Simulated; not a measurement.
With PBE (plane waves, PAW), Tc in the hcp (Mg type) structure (P6_3/mmc) relaxes to a = 2.752 Å, c = 4.403 Å. Tc has 12 nearest neighbours from 2.71 Å (anticuboctahedral).

Electronic character: metallic (no gap).

The bulk modulus is 299 GPa. The relaxed-ion elastic constants in GPa are C11 = 479, C12 = 223, C13 = 189, C33 = 531, C44 = 133. The elastic constants imply a Debye temperature near 477 K.

Measured, for comparison: B₀ (GPa) 303 [static lattice; 0 K; as given in Vázquez-Parga, Fernández-Martínez, Viñes, J. Chem. Theory Comput. (2023), doi:10.1021/acs.jctc.3c00612] against 299. The calculation is for a static lattice.

The cell was relaxed with PBE under the symmetry of its start. The run is not spin-polarised. As this level gives no gap, shear constants depend on the k-mesh and smearing (Fermi–Dirac, 0.1 eV here). Axis ratios of metals converge slowly with the k-mesh, so a and c are less sure than the volume. Spin–orbit coupling is left out wherever it is not named.

Potentials: the later of the program's two PAW sets.
